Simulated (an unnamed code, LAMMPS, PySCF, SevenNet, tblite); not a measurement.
Rock-salt NaCl, cohesive energy

Reference value: 3.34 eV/atom (measured, static lattice: zero-point vibration energy added; as tabulated in Mejia-Rodriguez and Trickey (2018), arXiv:1807.09216).

```
level (code)          value (eV/atom)  cell (Å³/atom)  error (eV/atom)
--------------------  ---------------  --------------  ---------------
EIM (LAMMPS)                     3.31           22.32            -0.03
GFN2-xTB (tblite)                3.56           21.47            +0.22
SevenNet-0                       2.93           23.00            -0.41
PBE (PySCF)               3.11 ± 0.04           23.13            -0.23
r²SCAN (unnamed code)                  3.28           22.04            -0.06
Hartree–Fock (PySCF)      2.60 ± 0.04           23.85            -0.74
CCSD (PySCF)               3.30 ± 0.1           22.26            -0.04
```

Leaving aside EIM (such potentials are often fitted to it), GFN2-xTB (doubt noted below), SevenNet-0 (doubt noted below): Once the reference is moved by up to 0.03 eV/atom (a margin picked here for doubts on the reference and the settings) and values within 0.03 eV/atom count as equal, the nearest can be CCSD (-0.04 eV/atom) or r²SCAN (-0.06 eV/atom). Farthest off among them: Hartree–Fock (-0.74 eV/atom). Within 0.1 eV/atom: r²SCAN, CCSD. All 4 printed values lie below the reference, but CCSD's bar (± 0.1 eV/atom) is wider than its difference, so its sign and its place beside r²SCAN are open.

A ± on a computed value is a rough bar: the spread of its extrapolation, a floor set from checks against published values, or a statistical error. GFN2-xTB: the free atoms are run in the same model without spin. GFN2-xTB: the method was fitted mainly to molecules. GFN2-xTB: the run uses a supercell at the zone centre in place of a k mesh. SevenNet-0: free atoms can lie outside what these potentials were trained on. Each level is taken at its own relaxed cell. The unnamed code's density-functional and Hartree–Fock values are scalar-relativistic unless marked +SOC, with PAW data made under PBE.

Empirical potentials (EIM) are fitted to chosen data: where that held the value shown, agreement is built in, and what lay outside the fit can be far off. Machine-learned potentials (SevenNet-0) are trained on DFT data: a solid inside that data is no test of them.

Differences are worked out from the printed values.

The unnamed code is an electronic-structure program.
